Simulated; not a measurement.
# SiH2O+ (quartet): correlated methods under varied settings, part 2 of 2

Gaussian basis; the settings change from run to run. Earlier steps stand in the parts before.

## (9) BCCD(T)/def2-SVP

Contents of in.yaml:

```yaml
crystal:
  periodic: [false, false, false]
  atoms:
    - {symbol: Si, position_ang: [0.025157, -0.096377, 0.597723]}
    - {symbol: O, position_ang: [-0.094714, 0.094069, -1.040960]}
    - {symbol: H, position_ang: [0.079727, 1.161161, 1.408550]}
    - {symbol: H, position_ang: [0.722716, 0.031127, -1.540129]}
basis:
  gaussian: {orbitals: def2-SVP}
total_charge: 1
magnetization: {spin_polarized: true, initial_magnetization: 3}
hamiltonian: {xc: {name: r2SCAN}}
correlation: {method: bccd_t, electrons: valence, diis_vectors: 4}
scf: {lower_state_search: off}
output: {forces: true}
```

Started as:

```
$ dft run in.yaml --threads 1 --pin off --events-out ev --progress --plain --max-ram 2393MiB
```

Log:

```text
Functional definition: r2SCAN
  name "r2SCAN"
  cite "Furness, Kaplan, Ning, Perdew & Sun, J. Phys. Chem. Lett. 11, 8208 (2020) doi:10.1021/acs.jpclett.0c02405"
  cite "Furness, Kaplan, Ning, Perdew & Sun, J. Phys. Chem. Lett. 11, 9248 (2020) doi:10.1021/acs.jpclett.0c03077"
  parent r2scan
  parameter k0 = 0.174
  parameter k1 = 0.065
  parameter a1 = 4.9479
  exchange = r2scan_x(k0 = k0, k1 = k1, a1 = a1)
  correlation = r2scan_c
these checks for a lower state are left out or cut short: starts, cluster_reference, orbital_swaps, neighbouring_geometries, increment
401 factors; integrals over basis functions are off by at most 9.7e-4 eV
mean field evaluation 1: about -9917.3832 eV, gradient 6.8e1 eV
mean field evaluation 2: about -9917.3792 eV, gradient 6.8e1 eV
mean field evaluation 4: about -9932.3673 eV, gradient 2.1e1 eV
mean field evaluation 8: about -9936.8275 eV, gradient 1.0e0 eV
mean field evaluation 16: about -9936.8307 eV, gradient 1.5e-3 eV
mean field -9936.83072919 eV, -365.1717938719 hartree, gradient 8.0e-7 eV, S^2 3.757463; 0 other end points of the search recorded, 0 dependent functions left out
6 core orbitals not correlated: weight in the atoms' cores, before any rotation towards them, 1.000 or more for the frozen orbitals, at most 0.000 for the correlated occupied ones
reference -9913.43578615 eV, -364.3120455728 hartree; 7, 4 occupied and 29, 32 virtual orbitals, 401 factors
second order -6.36780124 eV of doubles, -0.35167396 eV of singles
cycle   1  -6.73952599 eV  change   -2.8e-1 eV  update   6.8e-2
cycle   2  -6.93509079 eV  change   -2.0e-1 eV  update   3.6e-2
cycle   3  -7.05016898 eV  change   -1.2e-1 eV  update   1.9e-2
cycle   4  -7.06310593 eV  change   -1.3e-2 eV  update   1.4e-2
cycle   5  -7.06953933 eV  change   -6.4e-3 eV  update   1.1e-2
cycle   6  -7.07354133 eV  change   -4.0e-3 eV  update   8.5e-3
cycle   7  -7.08987766 eV  change   -1.6e-2 eV  update   6.5e-3
cycle   8  -7.08199157 eV  change    7.9e-3 eV  update   4.1e-3
cycle   9  -7.08968604 eV  change   -7.7e-3 eV  update   3.4e-3
cycle  10  -7.08857789 eV  change    1.1e-3 eV  update   2.9e-3
cycle  11  -7.09204237 eV  change   -3.5e-3 eV  update   2.3e-3
cycle  12  -7.09170947 eV  change    3.3e-4 eV  update   1.4e-3
cycle  13  -7.08944672 eV  change    2.3e-3 eV  update   6.5e-4
cycle  14  -7.08969375 eV  change   -2.5e-4 eV  update   2.9e-4
cycle  15  -7.09009596 eV  change   -4.0e-4 eV  update   1.8e-4
cycle  16  -7.08995161 eV  change    1.4e-4 eV  update   1.3e-4
cycle  17  -7.08990152 eV  change    5.0e-5 eV  update   9.8e-5
cycle  18  -7.08989949 eV  change    2.0e-6 eV  update   8.6e-5
cycle  19  -7.08990307 eV  change   -3.6e-6 eV  update   7.9e-5
cycle  20  -7.08987607 eV  change    2.7e-5 eV  update   7.2e-5
cycle  21  -7.08989736 eV  change   -2.1e-5 eV  update   5.4e-5
cycle  22  -7.08989116 eV  change    6.2e-6 eV  update   3.8e-5
cycle  23  -7.08990922 eV  change   -1.8e-5 eV  update   2.3e-5
cycle  24  -7.08989900 eV  change    1.0e-5 eV  update   1.1e-5
cycle  25  -7.08989816 eV  change    8.4e-7 eV  update   4.6e-6
cycle  26  -7.08989640 eV  change    1.8e-6 eV  update   3.0e-6
cycle  27  -7.08989544 eV  change    9.6e-7 eV  update   1.9e-6
cycle  28  -7.08989613 eV  change   -7.0e-7 eV  update   9.7e-7
cycle  29  -7.08989578 eV  change    3.5e-7 eV  update   6.3e-7
cycle  30  -7.08989606 eV  change   -2.7e-7 eV  update   3.8e-7
perturbative correction -0.14499673 eV, -0.0053285316 hartree
WARN: these amplitudes may be one of several solutions (largest doubles amplitude 0.05, level shift 1.61 eV)
the calculation of the forces begins
Total energy: -9920.67067894 eV, -364.5779229789 hartree
Atom 0 at     0.025157    -0.096377     0.597723 Å, force     0.151039    -1.819726     6.203902 eV/Å
Atom 1 at    -0.094714     0.094069    -1.040960 Å, force    -1.594762     1.198336    -4.477515 eV/Å
Atom 2 at     0.079727     1.161161     1.408550 Å, force     0.022899     0.596542    -0.407311 eV/Å
Atom 3 at     0.722716     0.031127    -1.540129 Å, force     1.420824     0.024848    -1.319076 eV/Å
Dipole moment:     0.289584     0.009681    -0.289341 e Å
Checks for a lower state left out: starts, cluster_reference, orbital_swaps, neighbouring_geometries, increment
```

Wall time 9.5 s (1 thread of Arm Neoverse V1, shared host).

From the report: ⟨S²⟩ of the determinant 3.757 (pure quartet: 3.75); correlation -7.2349 eV; largest double amplitude 0.05. The report flags that the cluster equations may have other roots.

## (10) NEVPT2(9,6)/cc-pVDZ

Contents of in.yaml:

```yaml
crystal:
  periodic: [false, false, false]
  atoms:
    - {symbol: Si, position_ang: [0.025157, -0.096377, 0.597723]}
    - {symbol: O, position_ang: [-0.094714, 0.094069, -1.040960]}
    - {symbol: H, position_ang: [0.079727, 1.161161, 1.408550]}
    - {symbol: H, position_ang: [0.722716, 0.031127, -1.540129]}
basis:
  gaussian: {orbitals: cc-pVDZ}
total_charge: 1
magnetization: {spin_polarized: false, initial_magnetization: 3}
correlation: {method: sc_nevpt2, electrons: outside_noble_gas, active_space: {window: {electrons: 9, orbitals: 6}, states: [{multiplicity: 4, weights: [0.5, 1, 1]}]}}
accuracy: high
output: {forces: true}
```

Launched as before.

Log:

```text
Functional definition: HF
  name "HF"
  cite "Fock, Z. Phys. 61, 126 (1930) doi:10.1007/BF01340294"
  parent pbe
  exchange = exact_x
  correlation = 0
867 factors; integrals over basis functions are off by at most 3.6e-9 eV
mean field evaluation 1: about -9909.0672 eV, gradient 5.6e1 eV
mean field evaluation 2: about -9909.1236 eV, gradient 5.6e1 eV
mean field evaluation 4: about -9915.9289 eV, gradient 1.8e1 eV
mean field evaluation 8: about -9917.0498 eV, gradient 8.3e-1 eV
mean field evaluation 16: about -9918.3771 eV, gradient 3.0e0 eV
mean field evaluation 32: about -9918.5829 eV, gradient 5.1e-1 eV
mean field evaluation 64: about -9913.3764 eV, gradient 8.3e0 eV
mean field evaluation 96: about -9917.0516 eV, gradient 1.6e-2 eV
mean field evaluation 128: about -9917.0750 eV, gradient 5.2e-1 eV
mean field -9918.58889435 eV, -364.5014188063 hartree, gradient 1.6e-8 eV, S^2 3.750000; 7 other end points of the search recorded, 0 dependent functions left out
reference -9918.58889435 eV, -364.5014188063 hartree; 13, 10 occupied and 29, 32 virtual orbitals, 867 factors
state -9918.29492047 eV, -364.4906154657 hartree
state -9917.40816677 eV, -364.4580278681 hartree
state -9914.49574186 eV, -364.3509982267 hartree
state -9918.29492047 eV, -364.4906154657 hartree; corrected -9923.66431009 eV, -364.6879368946 hartree
state -9917.40816677 eV, -364.4580278681 hartree; corrected -9922.88196496 eV, -364.6591862413 hartree
state -9914.49574186 eV, -364.3509982267 hartree; corrected -9921.46917794 eV, -364.6072672761 hartree
the calculation of the forces begins
Total energy: -9922.47331918 eV, -364.6441687859 hartree
Atom 0 at     0.025157    -0.096377     0.597723 Å, force    -0.765542    -3.499627     1.084277 eV/Å
Atom 1 at    -0.094714     0.094069    -1.040960 Å, force     1.241123     0.388559    -0.964503 eV/Å
Atom 2 at     0.079727     1.161161     1.408550 Å, force     0.072258     2.902373     1.300311 eV/Å
Atom 3 at     0.722716     0.031127    -1.540129 Å, force    -0.547839     0.208696    -1.420085 eV/Å
Dipole moment:     0.297996     0.214377     0.205982 e Å
```

Wall time 3.3 s (1 thread of Arm Neoverse V1, shared host).

From the report: 20 determinants; active occupations (of the averaged states) 1.99, 1.79, 1.61, 1.59, 1.02, 1.00.

## (11) The runs in one table

Where basis and cores are those of an earlier UCCSDT(Q)/cc-pVDZ run (-9925.0732 eV), and the state is the same kind, the miss against it is given. † marks a result that the program doubts.

```csv
level,correlated,functions,energy (eV),from UCCSDT(Q) (meV),time
MP2 on UHF/cc-pVDZ,outside noble gas,42,-9924.0785,994.7,1 s
CISD/STO-3G,valence,16,-9804.4298,,0.33 s
"NEVPT2(9,7)/6-31G* (lowest root of an average)",outside noble gas,38,-9922.6994,,3.5 s
"MRCISD+Q(relaxed)(9,7)/STO-3G",all,16,-9804.5497,,1.6 s
CCSD/STO-3G (on PBE0 orbitals),valence,16,-9804.4087,,1.1 s
"CCSD(T)/6-31G* (on PBE0 orbitals, relativity set)",all,38,-9940.3220,,12 s
HF/cc-pVDZ (relativity set),,42,-9934.8333,,0.69 s
BCCD(T)/def2-SVP (on r2SCAN orbitals) †,valence,42,-9920.6707,,9.5 s
"NEVPT2(9,6)/cc-pVDZ (mean of several states)",outside noble gas,42,-9922.4733,,3.3 s
```

## (12) Results

The summary covers parts 1 to 2.

| quantity | value |
| --- | --- |
| runs | 9 |
| quickest | CISD/STO-3G, 0.33 s |
| slowest | CCSD(T)/6-31G* (on PBE0 orbitals, relativity set), 12 s |

In words: Total energies in different bases, with other cores or another treatment of relativity can't be set against each other. CCSD(T)/6-31G* (on PBE0 orbitals, relativity set) took 35 times as long as CISD/STO-3G; the jobs differ in more than the method.
